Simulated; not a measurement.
# BHO (singlet): PBE-QIDH, RKS PBE0, RPA-PBE over a scan of the distance B1–H3, 6-31G

Aim: run BHO (singlet) with these functionals over a scan of the distance B1–H3, and hold them against the top wave-function level at the same points.

Computed with an electronic-structure code, Gaussian basis. Level: 6-31G, all electrons in the functionals, frozen cores in the correlation of double hybrids and RPA.

To be run: PBE-QIDH, RKS PBE0, RPA-PBE, at 0.932 Å; 1.039 Å; 1.173 Å; 1.276 Å; 1.444 Å; 1.580 Å; 1.872 Å; 2.184 Å; 2.535 Å; 3.111 Å; 4.049 Å (not every functional at every point).

27 further runs of the same task are left out: 4 for a known fault of the program, 2 for a mislabelled method, 16 that didn't finish, 5 set aside as unsound or not needed.

### Step 1. The system

The geometry derives from a PBE0/def2-TZVP stationary point (not a proven minimum). One bond is set to the value named and the two fragments are kept rigid.

3 atoms, charge 0, spin multiplicity 1.

Atoms are counted from 1 here; the program's logs count them from 0.

Bond lengths: B1–O2 1.198 Å, B1–H3 1.173 Å. Angles: O2–B1–H3 180.0°.

Geometry (Å):

```xyz
3
charge 0, multiplicity 1
B     0.0000    0.0000    0.0084
O     0.0000    0.0000   -1.1895
H     0.0000    0.0000    1.1811
```

No dispersion term is added.

The geometry shown and the zero of energy belong to the point 1.173 Å. The yardstick, FCI, and other wave-function levels (R restricted, U unrestricted, valence and pair active spaces) come from earlier runs.

### Step 2. PBE-QIDH, 0.932 Å

Contents of in.yaml:

```yaml
crystal:
  periodic: [false, false, false]
  atoms:
    - {symbol: B, position_ang: [0.000000, 0.000000, 0.088654]}
    - {symbol: O, position_ang: [0.000000, 0.000000, -1.109307]}
    - {symbol: H, position_ang: [0.000000, 0.000000, 1.020654]}
basis:
  gaussian: {orbitals: 6-31G}
hamiltonian: {xc: {name: PBE-QIDH}}
correlation: {electrons: outside_noble_gas}
```

Command:

```sh
$ dft run in.yaml --threads 1 --pin off --events-out ev --progress --plain --max-ram 2393MiB
```

The log of the run:

```text
Functional definition: PBE-QIDH
  name "PBE-QIDH"
  cite "Brémond, Sancho-García, Pérez-Jiménez & Adamo, J. Chem. Phys. 141, 031101 (2014) doi:10.1063/1.4890314"
  cite "Perdew, Burke & Ernzerhof, Phys. Rev. Lett. 77, 3865 (1996) doi:10.1103/PhysRevLett.77.3865"
  parameter a = 3^(-1/3)
  parameter c = 1/3
  exchange = (1 - a)*pbe_x + a*exact_x
  correlation = (1 - c)*pbe_c + c*(mp2_os + mp2_ss)
233 factors; integrals over basis functions are off by at most 1.1e-4 eV
mean field evaluation 1: about -2727.5906 eV, gradient 4.1e1 eV
mean field evaluation 2: about -2727.5911 eV, gradient 4.1e1 eV
mean field evaluation 4: about -2731.0644 eV, gradient 1.2e0 eV
mean field evaluation 8: about -2731.0718 eV, gradient 1.5e-2 eV
mean field evaluation 16: about -2731.0718 eV, gradient 6.4e-6 eV
mean field -2731.07175193 eV, -100.3650356965 hartree, gradient 6.4e-6 eV, S^2 0.000000; 0 other end points of the search recorded, 0 dependent functions left out
2 core orbitals not correlated: weight in the atoms' cores, before any rotation towards them, 1.000 or more for the frozen orbitals, at most 0.000 for the correlated occupied ones
reference -2731.07175654 eV, -100.3650358657 hartree; 5, 5 occupied and 13, 13 virtual orbitals, 233 factors
second order -6.07285516 eV of doubles, -0.00000000 eV of singles
Total energy: -2733.09604159 eV, -100.4394269694 hartree
```

It took 0.36 s on 1 thread of Arm Neoverse V1, shared host.

### Step 3. PBE-QIDH, 1.039 Å

Contents of in.yaml:

```yaml
crystal:
  periodic: [false, false, false]
  atoms:
    - {symbol: B, position_ang: [0.000000, 0.000000, 0.052987]}
    - {symbol: O, position_ang: [0.000000, 0.000000, -1.144974]}
    - {symbol: H, position_ang: [0.000000, 0.000000, 1.091987]}
basis:
  gaussian: {orbitals: 6-31G}
hamiltonian: {xc: {name: PBE-QIDH}}
correlation: {electrons: outside_noble_gas}
```

The command is unchanged.

The log of the run, shortened:

```text
Functional definition: PBE-QIDH
  name "PBE-QIDH"
  cite "Brémond, Sancho-García, Pérez-Jiménez & Adamo, J. Chem. Phys. 141, 031101 (2014) doi:10.1063/1.4890314"
  cite "Perdew, Burke & Ernzerhof, Phys. Rev. Lett. 77, 3865 (1996) doi:10.1103/PhysRevLett.77.3865"
[...]
233 factors; integrals over basis functions are off by at most 1.6e-4 eV
[...]
mean field -2731.95767105 eV, -100.3975926237 hartree, gradient 6.4e-6 eV, S^2 0.000000; 0 other end points of the search recorded, 0 dependent functions left out
2 core orbitals not correlated: weight in the atoms' cores, before any rotation towards them, 1.000 or more for the frozen orbitals, at most 0.000 for the correlated occupied ones
reference -2731.95767569 eV, -100.3975927942 hartree; 5, 5 occupied and 13, 13 virtual orbitals, 233 factors
second order -6.10745373 eV of doubles, -0.00000000 eV of singles
Total energy: -2733.99349360 eV, -100.4724077224 hartree
```

Run time: 0.36 s. Hardware: 1 thread of Arm Neoverse V1, shared host.

### Step 4. PBE-QIDH, 1.173 Å

Contents of in.yaml:

```yaml
crystal:
  periodic: [false, false, false]
  atoms:
    - {symbol: B, position_ang: [0.000000, 0.000000, 0.008418]}
    - {symbol: O, position_ang: [0.000000, 0.000000, -1.189543]}
    - {symbol: H, position_ang: [0.000000, 0.000000, 1.181125]}
basis:
  gaussian: {orbitals: 6-31G}
hamiltonian: {xc: {name: PBE-QIDH}}
correlation: {electrons: outside_noble_gas}
```

Same command.

The log of the run, shortened:

```text
Functional definition: PBE-QIDH
  name "PBE-QIDH"
  cite "Brémond, Sancho-García, Pérez-Jiménez & Adamo, J. Chem. Phys. 141, 031101 (2014) doi:10.1063/1.4890314"
  cite "Perdew, Burke & Ernzerhof, Phys. Rev. Lett. 77, 3865 (1996) doi:10.1103/PhysRevLett.77.3865"
[...]
233 factors; integrals over basis functions are off by at most 1.9e-4 eV
[...]
mean field -2732.21279881 eV, -100.4069683958 hartree, gradient 2.5e-6 eV, S^2 0.000000; 0 other end points of the search recorded, 0 dependent functions left out
2 core orbitals not correlated: weight in the atoms' cores, before any rotation towards them, 1.000 or more for the frozen orbitals, at most 0.000 for the correlated occupied ones
reference -2732.21280351 eV, -100.4069685686 hartree; 5, 5 occupied and 13, 13 virtual orbitals, 233 factors
second order -6.16007149 eV of doubles, -0.00000000 eV of singles
Total energy: -2734.26616067 eV, -100.4824280525 hartree
```

It took 0.36 s on 1 thread of Arm Neoverse V1, shared host.

### Step 5. PBE-QIDH, 1.276 Å

Contents of in.yaml:

```yaml
crystal:
  periodic: [false, false, false]
  atoms:
    - {symbol: B, position_ang: [0.000000, 0.000000, -0.026013]}
    - {symbol: O, position_ang: [0.000000, 0.000000, -1.223974]}
    - {symbol: H, position_ang: [0.000000, 0.000000, 1.249987]}
basis:
  gaussian: {orbitals: 6-31G}
hamiltonian: {xc: {name: PBE-QIDH}}
correlation: {electrons: outside_noble_gas}
```

Same command.

The log of the run, shortened:

```text
Functional definition: PBE-QIDH
  name "PBE-QIDH"
  cite "Brémond, Sancho-García, Pérez-Jiménez & Adamo, J. Chem. Phys. 141, 031101 (2014) doi:10.1063/1.4890314"
  cite "Perdew, Burke & Ernzerhof, Phys. Rev. Lett. 77, 3865 (1996) doi:10.1103/PhysRevLett.77.3865"
[...]
233 factors; integrals over basis functions are off by at most 2.2e-4 eV
[...]
mean field -2732.04118383 eV, -100.4006616618 hartree, gradient 2.5e-6 eV, S^2 0.000000; 0 other end points of the search recorded, 0 dependent functions left out
2 core orbitals not correlated: weight in the atoms' cores, before any rotation towards them, 1.000 or more for the frozen orbitals, at most 0.000 for the correlated occupied ones
reference -2732.04118859 eV, -100.4006618368 hartree; 5, 5 occupied and 13, 13 virtual orbitals, 233 factors
second order -6.20602011 eV of doubles, -0.00000000 eV of singles
Total energy: -2734.10986197 eV, -100.4766841810 hartree
```

Run time: 0.36 s. Hardware: 1 thread of Arm Neoverse V1, shared host.

From 1.173 Å: +3.6 kcal/mol.

### Step 6. PBE-QIDH, 1.444 Å

Contents of in.yaml:

```yaml
crystal:
  periodic: [false, false, false]
  atoms:
    - {symbol: B, position_ang: [0.000000, 0.000000, -0.082013]}
    - {symbol: O, position_ang: [0.000000, 0.000000, -1.279974]}
    - {symbol: H, position_ang: [0.000000, 0.000000, 1.361987]}
basis:
  gaussian: {orbitals: 6-31G}
hamiltonian: {xc: {name: PBE-QIDH}}
correlation: {electrons: outside_noble_gas}
```

Launched as before.

The log of the run, shortened:

```text
Functional definition: PBE-QIDH
  name "PBE-QIDH"
  cite "Brémond, Sancho-García, Pérez-Jiménez & Adamo, J. Chem. Phys. 141, 031101 (2014) doi:10.1063/1.4890314"
  cite "Perdew, Burke & Ernzerhof, Phys. Rev. Lett. 77, 3865 (1996) doi:10.1103/PhysRevLett.77.3865"
[...]
233 factors; integrals over basis functions are off by at most 2.2e-4 eV
[...]
mean field -2731.42114307 eV, -100.3778755839 hartree, gradient 2.5e-6 eV, S^2 0.000000; 0 other end points of the search recorded, 0 dependent functions left out
2 core orbitals not correlated: weight in the atoms' cores, before any rotation towards them, 1.000 or more for the frozen orbitals, at most 0.000 for the correlated occupied ones
reference -2731.42114795 eV, -100.3778757634 hartree; 5, 5 occupied and 13, 13 virtual orbitals, 233 factors
second order -6.29030100 eV of doubles, -0.00000000 eV of singles
Total energy: -2733.51791495 eV, -100.4549305294 hartree
```

Wall time 0.36 s (1 thread of Arm Neoverse V1, shared host).

From 1.173 Å: +17.3 kcal/mol.

### Step 7. PBE-QIDH, 1.580 Å

Contents of in.yaml:

```yaml
crystal:
  periodic: [false, false, false]
  atoms:
    - {symbol: B, position_ang: [0.000000, 0.000000, -0.127346]}
    - {symbol: O, position_ang: [0.000000, 0.000000, -1.325307]}
    - {symbol: H, position_ang: [0.000000, 0.000000, 1.452654]}
basis:
  gaussian: {orbitals: 6-31G}
hamiltonian: {xc: {name: PBE-QIDH}}
correlation: {electrons: outside_noble_gas}
```

Same command.

The log of the run, shortened:

```text
Functional definition: PBE-QIDH
  name "PBE-QIDH"
  cite "Brémond, Sancho-García, Pérez-Jiménez & Adamo, J. Chem. Phys. 141, 031101 (2014) doi:10.1063/1.4890314"
  cite "Perdew, Burke & Ernzerhof, Phys. Rev. Lett. 77, 3865 (1996) doi:10.1103/PhysRevLett.77.3865"
[...]
233 factors; integrals over basis functions are off by at most 2.3e-4 eV
[...]
mean field -2730.78053336 eV, -100.3543336114 hartree, gradient 2.5e-6 eV, S^2 0.000000; 0 other end points of the search recorded, 0 dependent functions left out
2 core orbitals not correlated: weight in the atoms' cores, before any rotation towards them, 1.000 or more for the frozen orbitals, at most 0.000 for the correlated occupied ones
reference -2730.78053835 eV, -100.3543337947 hartree; 5, 5 occupied and 13, 13 virtual orbitals, 233 factors
second order -6.36890575 eV of doubles, -0.00000000 eV of singles
Total energy: -2732.90350693 eV, -100.4323514512 hartree
```

Run time: 0.36 s. Hardware: 1 thread of Arm Neoverse V1, shared host.

From 1.173 Å: +31.4 kcal/mol.

### Step 8. PBE-QIDH, 1.872 Å

Contents of in.yaml:

```yaml
crystal:
  periodic: [false, false, false]
  atoms:
    - {symbol: B, position_ang: [0.000000, 0.000000, -0.224680]}
    - {symbol: O, position_ang: [0.000000, 0.000000, -1.422641]}
    - {symbol: H, position_ang: [0.000000, 0.000000, 1.647320]}
basis:
  gaussian: {orbitals: 6-31G}
magnetization: {spin_polarized: true, initial_magnetization: 0}
hamiltonian: {xc: {name: PBE-QIDH}}
correlation: {electrons: outside_noble_gas}
```

Same command.

The log of the run, shortened:

```text
Functional definition: PBE-QIDH
  name "PBE-QIDH"
  cite "Brémond, Sancho-García, Pérez-Jiménez & Adamo, J. Chem. Phys. 141, 031101 (2014) doi:10.1063/1.4890314"
  cite "Perdew, Burke & Ernzerhof, Phys. Rev. Lett. 77, 3865 (1996) doi:10.1103/PhysRevLett.77.3865"
[...]
233 factors; integrals over basis functions are off by at most 2.0e-4 eV
[...]
mean field -2729.33186629 eV, -100.3010960784 hartree, gradient 4.8e-6 eV, S^2 0.000000; 2 other end points of the search recorded, 0 dependent functions left out
2 core orbitals not correlated: weight in the atoms' cores, before any rotation towards them, 1.000 or more for the frozen orbitals, at most 0.000 for the correlated occupied ones
reference -2729.33187152 eV, -100.3010962709 hartree; 5, 5 occupied and 13, 13 virtual orbitals, 233 factors
second order -6.58082211 eV of doubles, -0.00000000 eV of singles
Total energy: -2731.52547889 eV, -100.3817098549 hartree
```

It took 0.72 s on 1 thread of Arm Neoverse V1, shared host.

From the report: ⟨S²⟩ of the determinant 0.000 (pure singlet: 0.00).

From 1.173 Å: +63.2 kcal/mol.

### Step 9. PBE-QIDH, 2.184 Å

Contents of in.yaml:

```yaml
crystal:
  periodic: [false, false, false]
  atoms:
    - {symbol: B, position_ang: [0.000000, 0.000000, 0.328680]}
    - {symbol: O, position_ang: [0.000000, 0.000000, 1.526641]}
    - {symbol: H, position_ang: [0.000000, 0.000000, -1.855320]}
basis:
  gaussian: {orbitals: 6-31G}
magnetization: {spin_polarized: true, initial_magnetization: 0}
hamiltonian: {xc: {name: PBE-QIDH}}
correlation: {electrons: outside_noble_gas}
```

Launched as before.

The log of the run, shortened:

```text
Functional definition: PBE-QIDH
  name "PBE-QIDH"
  cite "Brémond, Sancho-García, Pérez-Jiménez & Adamo, J. Chem. Phys. 141, 031101 (2014) doi:10.1063/1.4890314"
  cite "Perdew, Burke & Ernzerhof, Phys. Rev. Lett. 77, 3865 (1996) doi:10.1103/PhysRevLett.77.3865"
[...]
233 factors; integrals over basis functions are off by at most 1.1e-4 eV
[...]
mean field -2728.28381480 eV, -100.2625808969 hartree, gradient 2.0e-6 eV, S^2 0.588118; 3 other end points of the search recorded, 0 dependent functions left out
2 core orbitals not correlated: weight in the atoms' cores, before any rotation towards them, 1.000 or more for the frozen orbitals, at most 0.000 for the correlated occupied ones
reference -2728.28382101 eV, -100.2625811251 hartree; 5, 5 occupied and 13, 13 virtual orbitals, 233 factors
second order -5.93206106 eV of doubles, -0.00000000 eV of singles
Total energy: -2730.26117470 eV, -100.3352475327 hartree
```

It took 1.2 s on 1 thread of Arm Neoverse V1, shared host.

From the report: ⟨S²⟩ of the determinant 0.588 (pure singlet: 0.00). The determinant is far from a pure spin state, so its energy mixes those of several spin states (harmless only where they are near-degenerate, as at dissociation).

From 1.173 Å: +92.4 kcal/mol.

### Step 10. PBE-QIDH, 2.535 Å

Contents of in.yaml:

```yaml
crystal:
  periodic: [false, false, false]
  atoms:
    - {symbol: B, position_ang: [0.000000, 0.000000, -0.445680]}
    - {symbol: O, position_ang: [0.000000, 0.000000, -1.643641]}
    - {symbol: H, position_ang: [0.000000, 0.000000, 2.089320]}
basis:
  gaussian: {orbitals: 6-31G}
magnetization: {spin_polarized: true, initial_magnetization: 0}
hamiltonian: {xc: {name: PBE-QIDH}}
correlation: {electrons: outside_noble_gas}
```

The command is unchanged.

The log of the run, shortened:

```text
Functional definition: PBE-QIDH
  name "PBE-QIDH"
  cite "Brémond, Sancho-García, Pérez-Jiménez & Adamo, J. Chem. Phys. 141, 031101 (2014) doi:10.1063/1.4890314"
  cite "Perdew, Burke & Ernzerhof, Phys. Rev. Lett. 77, 3865 (1996) doi:10.1103/PhysRevLett.77.3865"
[...]
233 factors; integrals over basis functions are off by at most 1.1e-4 eV
[...]
mean field -2727.83365947 eV, -100.2460379935 hartree, gradient 3.2e-6 eV, S^2 0.877967; 3 other end points of the search recorded, 0 dependent functions left out
2 core orbitals not correlated: weight in the atoms' cores, before any rotation towards them, 1.000 or more for the frozen orbitals, at most 0.000 for the correlated occupied ones
reference -2727.83366623 eV, -100.2460382418 hartree; 5, 5 occupied and 13, 13 virtual orbitals, 233 factors
second order -5.71587632 eV of doubles, -0.00000000 eV of singles
Total energy: -2729.73895833 eV, -100.3160564353 hartree
```

Wall time 1.2 s (1 thread of Arm Neoverse V1, shared host).

From the report: ⟨S²⟩ of the determinant 0.878 (pure singlet: 0.00). The determinant is far from a pure spin state, so its energy mixes those of several spin states (harmless only where they are near-degenerate, as at dissociation).

From 1.173 Å: +104.4 kcal/mol.

### Step 11. PBE-QIDH, 3.111 Å

Contents of in.yaml:

```yaml
crystal:
  periodic: [false, false, false]
  atoms:
    - {symbol: B, position_ang: [0.000000, 0.000000, -0.637680]}
    - {symbol: O, position_ang: [0.000000, 0.000000, -1.835641]}
    - {symbol: H, position_ang: [0.000000, 0.000000, 2.473320]}
basis:
  gaussian: {orbitals: 6-31G}
magnetization: {spin_polarized: true, initial_magnetization: 0}
hamiltonian: {xc: {name: PBE-QIDH}}
correlation: {electrons: outside_noble_gas}
```

Launched as before.

The log of the run, shortened:

```text
Functional definition: PBE-QIDH
  name "PBE-QIDH"
  cite "Brémond, Sancho-García, Pérez-Jiménez & Adamo, J. Chem. Phys. 141, 031101 (2014) doi:10.1063/1.4890314"
  cite "Perdew, Burke & Ernzerhof, Phys. Rev. Lett. 77, 3865 (1996) doi:10.1103/PhysRevLett.77.3865"
[...]
233 factors; integrals over basis functions are off by at most 1.8e-4 eV
[...]
mean field -2727.62911300 eV, -100.2385210494 hartree, gradient 2.7e-6 eV, S^2 1.009355; 3 other end points of the search recorded, 0 dependent functions left out
2 core orbitals not correlated: weight in the atoms' cores, before any rotation towards them, 1.000 or more for the frozen orbitals, at most 0.000 for the correlated occupied ones
reference -2727.62912047 eV, -100.2385213237 hartree; 5, 5 occupied and 13, 13 virtual orbitals, 233 factors
second order -5.64794087 eV of doubles, -0.00000000 eV of singles
Total energy: -2729.51176742 eV, -100.3077073233 hartree
```

Wall time 1.1 s (1 thread of Arm Neoverse V1, shared host).

From the report: ⟨S²⟩ of the determinant 1.009 (pure singlet: 0.00). The determinant is far from a pure spin state, so its energy mixes those of several spin states (harmless only where they are near-degenerate, as at dissociation).

From 1.173 Å: +109.6 kcal/mol.

### Step 12. PBE-QIDH, 4.049 Å

Contents of in.yaml:

```yaml
crystal:
  periodic: [false, false, false]
  atoms:
    - {symbol: B, position_ang: [0.000000, 0.000000, -0.950346]}
    - {symbol: O, position_ang: [0.000000, 0.000000, -2.148307]}
    - {symbol: H, position_ang: [0.000000, 0.000000, 3.098654]}
basis:
  gaussian: {orbitals: 6-31G}
magnetization: {spin_polarized: true, initial_magnetization: 0}
hamiltonian: {xc: {name: PBE-QIDH}}
correlation: {electrons: outside_noble_gas}
```

Launched as before.

The log of the run, shortened:

```text
Functional definition: PBE-QIDH
  name "PBE-QIDH"
  cite "Brémond, Sancho-García, Pérez-Jiménez & Adamo, J. Chem. Phys. 141, 031101 (2014) doi:10.1063/1.4890314"
  cite "Perdew, Burke & Ernzerhof, Phys. Rev. Lett. 77, 3865 (1996) doi:10.1103/PhysRevLett.77.3865"
[...]
233 factors; integrals over basis functions are off by at most 3.0e-4 eV
[...]
mean field -2727.58192682 eV, -100.2367869891 hartree, gradient 4.6e-6 eV, S^2 1.035487; 1 other end points of the search recorded, 0 dependent functions left out
2 core orbitals not correlated: weight in the atoms' cores, before any rotation towards them, 1.000 or more for the frozen orbitals, at most 0.000 for the correlated occupied ones
reference -2727.58193545 eV, -100.2367873063 hartree; 5, 5 occupied and 13, 13 virtual orbitals, 233 factors
second order -5.63681251 eV of doubles, -0.00000000 eV of singles
Total energy: -2729.46087295 eV, -100.3058369860 hartree
```

It took 1.1 s on 1 thread of Arm Neoverse V1, shared host.

From the report: ⟨S²⟩ of the determinant 1.035 (pure singlet: 0.00). The determinant is far from a pure spin state, so its energy mixes those of several spin states (harmless only where they are near-degenerate, as at dissociation).

From 1.173 Å: +110.8 kcal/mol.

### Step 13. RKS PBE0, 1.872 Å

Contents of in.yaml:

```yaml
crystal:
  periodic: [false, false, false]
  atoms:
    - {symbol: B, position_ang: [0.000000, 0.000000, -0.224680]}
    - {symbol: O, position_ang: [0.000000, 0.000000, -1.422641]}
    - {symbol: H, position_ang: [0.000000, 0.000000, 1.647320]}
basis:
  gaussian: {orbitals: 6-31G}
hamiltonian: {xc: {name: PBE0}}
```

Same command.

The log of the run:

```text
Functional definition: PBE0
  name "PBE0"
  cite "Adamo & Barone, J. Chem. Phys. 110, 6158 (1999) doi:10.1063/1.478522"
  cite "Perdew, Burke & Ernzerhof, Phys. Rev. Lett. 77, 3865 (1996) doi:10.1103/PhysRevLett.77.3865"
  parent pbe
  parameter a = 0.25
  parameter kappa = 0.804
  parameter beta = 0.06672455060314922
  exchange = (1 - a)*pbe_x(kappa = kappa, mu = beta*pi^2/3) + a*exact_x
  correlation = pbe_c(beta = beta)
233 factors; integrals over basis functions are off by at most 2.0e-4 eV
mean field evaluation 1: about -2727.9195 eV, gradient 5.3e1 eV
mean field evaluation 2: about -2657.6557 eV, gradient 1.8e2 eV
mean field evaluation 4: about -2733.5035 eV, gradient 3.0e0 eV
mean field evaluation 8: about -2733.5246 eV, gradient 1.3e-2 eV
mean field -2733.52459746 eV, -100.4551761070 hartree, gradient 3.4e-5 eV, S^2 0.000000; 0 other end points of the search recorded, 0 dependent functions left out
reference -2733.52461031 eV, -100.4551765794 hartree; 7, 7 occupied and 13, 13 virtual orbitals, 233 factors
Total energy: -2733.52461031 eV, -100.4551765794 hartree
```

Run time: 0.24 s. Hardware: 1 thread of Arm Neoverse V1, shared host.

### Step 14. RKS PBE0, 2.184 Å

Contents of in.yaml:

```yaml
crystal:
  periodic: [false, false, false]
  atoms:
    - {symbol: B, position_ang: [0.000000, 0.000000, 0.328680]}
    - {symbol: O, position_ang: [0.000000, 0.000000, 1.526641]}
    - {symbol: H, position_ang: [0.000000, 0.000000, -1.855320]}
basis:
  gaussian: {orbitals: 6-31G}
hamiltonian: {xc: {name: PBE0}}
```

Launched as before.

The log of the run:

```text
Functional definition: PBE0
  name "PBE0"
  cite "Adamo & Barone, J. Chem. Phys. 110, 6158 (1999) doi:10.1063/1.478522"
  cite "Perdew, Burke & Ernzerhof, Phys. Rev. Lett. 77, 3865 (1996) doi:10.1103/PhysRevLett.77.3865"
  parent pbe
  parameter a = 0.25
  parameter kappa = 0.804
  parameter beta = 0.06672455060314922
  exchange = (1 - a)*pbe_x(kappa = kappa, mu = beta*pi^2/3) + a*exact_x
  correlation = pbe_c(beta = beta)
233 factors; integrals over basis functions are off by at most 1.1e-4 eV
mean field evaluation 1: about -2726.2060 eV, gradient 5.3e1 eV
mean field evaluation 2: about -2631.7546 eV, gradient 1.9e2 eV
mean field evaluation 4: about -2732.0333 eV, gradient 6.3e0 eV
mean field evaluation 8: about -2732.2364 eV, gradient 2.0e-1 eV
mean field -2732.23649151 eV, -100.4078390864 hartree, gradient 2.8e-5 eV, S^2 0.000000; 0 other end points of the search recorded, 0 dependent functions left out
reference -2732.23650517 eV, -100.4078395888 hartree; 7, 7 occupied and 13, 13 virtual orbitals, 233 factors
Total energy: -2732.23650517 eV, -100.4078395888 hartree
```

Run time: 0.24 s. Hardware: 1 thread of Arm Neoverse V1, shared host.

[end of part 1 of 2]
